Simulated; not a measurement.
Os (hcp (Mg type)): measured values beside static-lattice DFT from the program (plane waves, PAW), each functional on its own relaxed cell.

Basis and source of the measured values:
- V: static lattice; 0 K; as given in K. Lejaeghere, V. Van Speybroeck, G. Van Oost et al., Critical reviews in solid state and materials sciences (2013), arXiv:1204.2733
- B₀: static lattice; 0 K; zero-point energy and finite temperature contributions removed; as given in Vázquez-Parga, Fernández-Martínez, Viñes, J. Chem. Theory Comput. (2023), doi:10.1021/acs.jctc.3c00612
- C11, C12, C13, C33, C44: 0 K or low temperature; 0 K; as given in Zhong-Li Liu, Ya-Dong Wei, Xiao-Dong Xu et al., Computational Materials Science (2023), arXiv:2002.00005

```
quantity     measured    LDA    PBE  PBE+D3(BJ)  PBEsol  r²SCAN  r²SCAN+D4
-----------  --------  -----  -----  ----------  ------  ------  ---------
V (Å³/atom)     13.85  13.70  14.28       14.01   13.89   14.01      13.95
B₀ (GPa)          425    447    397         418     431     427        434
C11 (GPa)         763    816    730         775     792     784        796
C12 (GPa)         228    252    220         231     241     237        241
C13 (GPa)         218    247    216         224     235     233        236
C33 (GPa)         843    914    819         868     887     883        896
C44 (GPa)         269    283    256         271     276     274        278
```

Errors where the measurement is reduced to the static lattice: V: LDA -1.1 %, PBE 3.1 %, PBE+D3(BJ) 1.2 %, PBEsol 0.3 %, r²SCAN 1.2 %, r²SCAN+D4 0.7 %; B₀: LDA 5.4 %, PBE -6.6 %, PBE+D3(BJ) -1.6 %, PBEsol 1.5 %, r²SCAN 0.6 %, r²SCAN+D4 2.1 %.

Where the basis is not the static lattice, differences also hold thermal and zero-point effects, which the calculations leave out.

All cells were relaxed under the symmetry of their starts (and spin orders); stability against distortions was not tested throughout. Rows with no word on spin ran without spin polarisation. Scalar-relativistic: spin–orbit coupling is off unless named, which matters more the heavier the elements.

Potentials: the later of the program's two PAW sets.

The program is a plane-wave DFT code.
